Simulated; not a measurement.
**H3O+ (singlet): correlated methods under varied settings at distance O1–H4 = 0.978 Å**

What do other methods and options give for H3O+ (singlet) at this geometry, and how long do they take?

Method: the settings change from run to run; program: unnamed code, Gaussian basis.

22 further runs of the same task are left out: 2 for a known fault of the program, 11 that didn't finish, 9 set aside as unsound or not needed.

## 1. What is computed

The geometry derives from a PBE0/def2-TZVP stationary point (not a proven minimum). One bond is set to the value named and the two fragments are kept rigid.

4 atoms, charge 1, spin multiplicity 1.

Atoms are counted from 1 here; the program's logs count them from 0.

Bond lengths: O1–H2 0.978 Å, O1–H3 0.978 Å, O1–H4 0.978 Å. Angles: H2–O1–H3 113.0°, H2–O1–H4 113.0°, H3–O1–H4 113.0°.

## 2. NEVPT4(SD)(4,3)/6-31G

The input, in.yaml:

```yaml
crystal:
  periodic: [false, false, false]
  atoms:
    - {symbol: O, position_ang: [0.000157, -0.000104, -0.041923]}
    - {symbol: H, position_ang: [0.941031, 0.014170, 0.225305]}
    - {symbol: H, position_ang: [-0.483545, 0.809421, 0.218000]}
    - {symbol: H, position_ang: [-0.459974, -0.821935, 0.222149]}
basis:
  gaussian: {orbitals: 6-31G, fitting: {mean_field: def2-universal-jkfit}}
total_charge: 1
hamiltonian: {pseudopotentials: {relativity: scalar}}
correlation: {method: fic_nevpt4_sd, electrons: valence, active_space: {window: {electrons: 4, orbitals: 3}, states: [{multiplicity: 1, weights: [1, 0.5, 1]}]}}
```

On the command line:

```bash
> dft run in.yaml --threads 1 --pin off --events-out ev --progress --plain --max-ram 2393MiB
```

The program printed:

```text
Functional definition: HF
  name "HF"
  cite "Fock, Z. Phys. 61, 126 (1930) doi:10.1007/BF01340294"
  parent pbe
  exchange = exact_x
  correlation = 0
131 factors; integrals over basis functions are off by at most 2.3e-2 eV
mean field evaluation 1: about -2071.7502 eV, gradient 5.4e1 eV
mean field evaluation 2: about -2075.1506 eV, gradient 3.1e1 eV
mean field evaluation 4: about -2076.6965 eV, gradient 1.6e-1 eV
mean field -2076.69662596 eV, -76.3171933686 hartree, gradient 2.1e-6 eV, S^2 0.000000; 0 other end points of the search recorded, 0 dependent functions left out
reference -2076.69662596 eV, -76.3171933686 hartree; 5, 5 occupied and 10, 10 virtual orbitals, 131 factors
state -2076.27693061 eV, -76.3017698488 hartree
state -2064.68021615 eV, -75.8755984531 hartree
state -2059.06414530 eV, -75.6692116558 hartree
state -2076.27693061 eV, -76.3017698488 hartree; corrected -2080.38835679 eV, -76.4528619742 hartree
state -2064.68021615 eV, -75.8755984531 hartree; corrected -2068.44963757 eV, -76.0141221351 hartree
state -2059.06414530 eV, -75.6692116558 hartree; corrected -2062.31173655 eV, -75.7885584330 hartree
1 active orbitals were swapped for others, from the solution at -2067.07246732 eV, -75.9635120618 hartree to that at -2067.07246973 eV, -75.9635121504 hartree; typed "places" are swapped only where nearly empty or full, and so, without "given_window_search", are "orbital_numbers", "shells" and a window whose orbitals a file names under [Active]
Total energy: -2070.76996485 eV, -76.0993925899 hartree
Relativity: scalar
```

Wall time 0.27 s (1 thread of Arm Neoverse V1, shared host).

From the report: 9 determinants; active occupations (of the averaged states) 1.80, 1.60, 0.60.

## 3. MRCISD+Q(relaxed)(6,6)/STO-3G

The input, in.yaml:

```yaml
crystal:
  periodic: [false, false, false]
  atoms:
    - {symbol: O, position_ang: [0.000157, -0.000104, -0.041923]}
    - {symbol: H, position_ang: [0.941031, 0.014170, 0.225305]}
    - {symbol: H, position_ang: [-0.483545, 0.809421, 0.218000]}
    - {symbol: H, position_ang: [-0.459974, -0.821935, 0.222149]}
basis:
  gaussian: {orbitals: STO-3G}
total_charge: 1
hamiltonian: {pseudopotentials: {relativity: none}}
correlation: {method: fic_mrcisd_q_relaxed, electrons: valence, active_space: {window: {electrons: 6, orbitals: 6}}}
scf: {lower_state_search: off}
```

Launched as before.

The program printed:

```text
Functional definition: HF
  name "HF"
  cite "Fock, Z. Phys. 61, 126 (1930) doi:10.1007/BF01340294"
  parent pbe
  exchange = exact_x
  correlation = 0
these checks for a lower state are left out or cut short: stability, starts, cluster_reference, orbital_swaps, neighbouring_geometries, increment
105 factors; integrals over basis functions are off by at most 5.5e-6 eV
mean field evaluation 1: about -2048.4038 eV, gradient 2.2e1 eV
mean field evaluation 2: about -2048.4159 eV, gradient 2.2e1 eV
mean field evaluation 4: about -2049.8288 eV, gradient 5.1e-1 eV
mean field evaluation 8: about -2049.8290 eV, gradient 5.1e-7 eV
mean field -2049.82896994 eV, -75.3298252212 hartree, gradient 7.4e-7 eV, S^2 0.000000; 0 other end points of the search recorded, 0 dependent functions left out
reference -2049.82896994 eV, -75.3298252212 hartree; 5, 5 occupied and 3, 3 virtual orbitals, 105 factors
state -2051.44984218 eV, -75.3893911775 hartree
contracted CI cycle   1: correlation -0.00000000 eV, -0.0000000000 hartree, residual 1.91e0 eV
contracted CI cycle   2: correlation -0.05795936 eV, -0.0021299672 hartree, residual 5.69e-1 eV
contracted CI cycle   3: correlation -0.06268281 eV, -0.0023035507 hartree, residual 1.90e-1 eV
contracted CI cycle   4: correlation -0.06313729 eV, -0.0023202526 hartree, residual 8.77e-2 eV
contracted CI cycle   5: correlation -0.06324215 eV, -0.0023241063 hartree, residual 3.07e-2 eV
contracted CI cycle   6: correlation -0.06325384 eV, -0.0023245359 hartree, residual 9.31e-3 eV
contracted CI cycle   7: correlation -0.06325504 eV, -0.0023245800 hartree, residual 3.20e-3 eV
contracted CI cycle   8: correlation -0.06325521 eV, -0.0023245860 hartree, residual 1.26e-3 eV
state -2051.44984218 eV, -75.3893911775 hartree; corrected -2051.51317141 eV, -75.3917184837 hartree
Total energy: -2051.51317141 eV, -75.3917184837 hartree
Checks for a lower state left out: stability, starts, cluster_reference, orbital_swaps, neighbouring_geometries, increment
```

Run time: 0.45 s. Hardware: 1 thread of Arm Neoverse V1, shared host.

From the report: 208 determinants; active occupations 1.99, 1.98, 1.98, 0.02, 0.02, 0.02.

## 4. BCCD on RHF/6-31G

The input, in.yaml:

```yaml
crystal:
  periodic: [false, false, false]
  atoms:
    - {symbol: O, position_ang: [0.000157, -0.000104, -0.041923]}
    - {symbol: H, position_ang: [0.941031, 0.014170, 0.225305]}
    - {symbol: H, position_ang: [-0.483545, 0.809421, 0.218000]}
    - {symbol: H, position_ang: [-0.459974, -0.821935, 0.222149]}
basis:
  gaussian: {orbitals: 6-31G, point_charges: [{charge: 0.50, position_ang: [5.178, 0.105, 0.951]}]}
total_charge: 1
magnetization: {spin_polarized: false}
hamiltonian: {pseudopotentials: {relativity: none}}
correlation: {method: bccd, electrons: outside_noble_gas}
output: {forces: true}
```

Same command.

The program printed:

```text
Functional definition: HF
  name "HF"
  cite "Fock, Z. Phys. 61, 126 (1930) doi:10.1007/BF01340294"
  parent pbe
  exchange = exact_x
  correlation = 0
171 factors; integrals over basis functions are off by at most 2.9e-4 eV
mean field evaluation 1: about -2069.0354 eV, gradient 5.4e1 eV
mean field evaluation 2: about -2069.0346 eV, gradient 5.4e1 eV
mean field evaluation 4: about -2073.9514 eV, gradient 1.3e0 eV
mean field evaluation 8: about -2073.9587 eV, gradient 2.2e-3 eV
mean field evaluation 16: about -2073.9628 eV, gradient 1.6e-1 eV
mean field -2073.95873649 eV, -76.2165777864 hartree, gradient 2.2e-6 eV, S^2 0.000000; 0 other end points of the search recorded, 0 dependent functions left out
1 core orbitals not correlated: weight in the atoms' cores, before any rotation towards them, 1.000 or more for the frozen orbitals, at most 0.000 for the correlated occupied ones
reference -2073.95873649 eV, -76.2165777864 hartree; 4, 4 occupied and 10, 10 virtual orbitals, 171 factors
second order -3.51653298 eV of doubles, -0.00000000 eV of singles
cycle   1  -3.61053623 eV  change   -9.4e-2 eV  update   3.5e-2
cycle   2  -3.70658433 eV  change   -9.6e-2 eV  update   1.2e-2
cycle   3  -3.72791459 eV  change   -2.1e-2 eV  update   4.0e-3
cycle   4  -3.72883660 eV  change   -9.2e-4 eV  update   8.1e-4
cycle   5  -3.72918854 eV  change   -3.5e-4 eV  update   2.3e-4
cycle   6  -3.72920008 eV  change   -1.2e-5 eV  update   6.7e-5
cycle   7  -3.72916997 eV  change    3.0e-5 eV  update   1.6e-5
cycle   8  -3.72916748 eV  change    2.5e-6 eV  update   4.3e-6
the calculation of the forces begins
Total energy: -2077.68790398 eV, -76.3536221637 hartree
Atom 0 at     0.000157    -0.000104    -0.041923 Å, force     0.118430     0.005109     1.061078 eV/Å
Atom 1 at     0.941031     0.014170     0.225305 Å, force     0.403785     0.003638    -0.364757 eV/Å
Atom 2 at    -0.483545     0.809421     0.218000 Å, force    -0.410356     0.578943    -0.366554 eV/Å
Atom 3 at    -0.459974    -0.821935     0.222149 Å, force    -0.393009    -0.593420    -0.363604 eV/Å
Dipole moment:    -0.015965     0.000722     0.396659 e Å
```

It took 0.18 s on 1 thread of Arm Neoverse V1, shared host.

From the report: correlation -3.7292 eV; largest double amplitude 0.04.

## 5. MRCISD+Q(4,4)/STO-3G

The input, in.yaml:

```yaml
crystal:
  periodic: [false, false, false]
  atoms:
    - {symbol: O, position_ang: [0.000157, -0.000104, -0.041923]}
    - {symbol: H, position_ang: [0.941031, 0.014170, 0.225305]}
    - {symbol: H, position_ang: [-0.483545, 0.809421, 0.218000]}
    - {symbol: H, position_ang: [-0.459974, -0.821935, 0.222149]}
basis:
  gaussian: {orbitals: STO-3G}
total_charge: 1
correlation: {method: fic_mrcisd_q, electrons: outside_noble_gas, active_space: {window: {electrons: 4, orbitals: 4}, states: [{multiplicity: 1, weights: [0.5, 1, 1, 0.5]}]}}
```

The command is unchanged.

The program printed:

```text
Functional definition: HF
  name "HF"
  cite "Fock, Z. Phys. 61, 126 (1930) doi:10.1007/BF01340294"
  parent pbe
  exchange = exact_x
  correlation = 0
108 factors; integrals over basis functions are off by at most 4.1e-8 eV
mean field evaluation 1: about -2048.4038 eV, gradient 2.2e1 eV
mean field evaluation 2: about -2048.4159 eV, gradient 2.2e1 eV
mean field evaluation 4: about -2049.8287 eV, gradient 5.1e-1 eV
mean field evaluation 8: about -2049.8290 eV, gradient 5.1e-7 eV
mean field -2049.82897438 eV, -75.3298253845 hartree, gradient 7.4e-7 eV, S^2 0.000000; 0 other end points of the search recorded, 0 dependent functions left out
reference -2049.82897438 eV, -75.3298253845 hartree; 5, 5 occupied and 3, 3 virtual orbitals, 108 factors
state -2050.02877869 eV, -75.3371680573 hartree
state -2035.73191557 eV, -74.8117680286 hartree
state -2032.66365188 eV, -74.6990114175 hartree
state -2028.85165535 eV, -74.5589231292 hartree
contracted CI cycle   1: correlation 0.00000000 eV, 0.0000000000 hartree, residual 9.03e0 eV
contracted CI cycle   2: correlation -1.41643748 eV, -0.0520531175 hartree, residual 1.59e0 eV
contracted CI cycle   3: correlation -1.45606433 eV, -0.0535093772 hartree, residual 3.32e-1 eV
contracted CI cycle   4: correlation -1.45762287 eV, -0.0535666525 hartree, residual 7.36e-2 eV
contracted CI cycle   5: correlation -1.45771062 eV, -0.0535698772 hartree, residual 1.87e-2 eV
contracted CI cycle   6: correlation -1.45771626 eV, -0.0535700845 hartree, residual 3.89e-3 eV
contracted CI cycle   7: correlation -1.45771646 eV, -0.0535700917 hartree, residual 6.07e-4 eV
state -2050.02877869 eV, -75.3371680573 hartree; corrected -2051.52886422 eV, -75.3922951840 hartree
contracted CI cycle   1: correlation 0.00000000 eV, 0.0000000000 hartree, residual 8.23e0 eV
contracted CI cycle   2: correlation -1.26469946 eV, -0.0464768479 hartree, residual 1.75e0 eV
contracted CI cycle   3: correlation -1.32957115 eV, -0.0488608387 hartree, residual 4.15e-1 eV
contracted CI cycle   4: correlation -1.33295743 eV, -0.0489852819 hartree, residual 1.30e-1 eV
contracted CI cycle   5: correlation -1.33330153 eV, -0.0489979275 hartree, residual 3.50e-2 eV
contracted CI cycle   6: correlation -1.33332468 eV, -0.0489987782 hartree, residual 7.97e-3 eV
contracted CI cycle   7: correlation -1.33332609 eV, -0.0489988299 hartree, residual 2.70e-3 eV
contracted CI cycle   8: correlation -1.33332623 eV, -0.0489988354 hartree, residual 6.72e-4 eV
state -2035.73191557 eV, -74.8117680286 hartree; corrected -2037.10675918 eV, -74.8622925994 hartree
contracted CI cycle   1: correlation 0.00000000 eV, 0.0000000000 hartree, residual 8.21e0 eV
contracted CI cycle   2: correlation -1.28743720 eV, -0.0473124443 hartree, residual 1.62e0 eV
contracted CI cycle   3: correlation -1.33912354 eV, -0.0492118824 hartree, residual 3.05e-1 eV
contracted CI cycle   4: correlation -1.34125692 eV, -0.0492902825 hartree, residual 1.11e-1 eV
contracted CI cycle   5: correlation -1.34151762 eV, -0.0492998633 hartree, residual 3.16e-2 eV
contracted CI cycle   6: correlation -1.34153541 eV, -0.0493005171 hartree, residual 7.01e-3 eV
contracted CI cycle   7: correlation -1.34153638 eV, -0.0493005527 hartree, residual 2.20e-3 eV
contracted CI cycle   8: correlation -1.34153649 eV, -0.0493005567 hartree, residual 6.60e-4 eV
state -2032.66365188 eV, -74.6990114175 hartree; corrected -2034.04843244 eV, -74.7499011645 hartree
contracted CI cycle   1: correlation 0.00000000 eV, 0.0000000000 hartree, residual 7.26e0 eV
contracted CI cycle   2: correlation -1.09321742 eV, -0.0401749991 hartree, residual 1.63e0 eV
contracted CI cycle   3: correlation -1.15698725 eV, -0.0425184972 hartree, residual 4.81e-1 eV
contracted CI cycle   4: correlation -1.16368642 eV, -0.0427646872 hartree, residual 1.90e-1 eV
contracted CI cycle   5: correlation -1.16463680 eV, -0.0427996129 hartree, residual 6.96e-2 eV
contracted CI cycle   6: correlation -1.16475899 eV, -0.0428041032 hartree, residual 2.37e-2 eV
contracted CI cycle   7: correlation -1.16477072 eV, -0.0428045345 hartree, residual 7.04e-3 eV
contracted CI cycle   8: correlation -1.16477171 eV, -0.0428045709 hartree, residual 2.24e-3 eV
contracted CI cycle   9: correlation -1.16477182 eV, -0.0428045747 hartree, residual 5.43e-4 eV
state -2028.85165535 eV, -74.5589231292 hartree; corrected -2030.05344806 eV, -74.6030881966 hartree
Total energy: -2037.31544925 eV, -74.8699618181 hartree
```

Run time: 0.27 s. Hardware: 1 thread of Arm Neoverse V1, shared host.

From the report: 36 determinants; active occupations (of the averaged states) 1.81, 1.33, 0.50, 0.35.

[end of part 1 of 2]
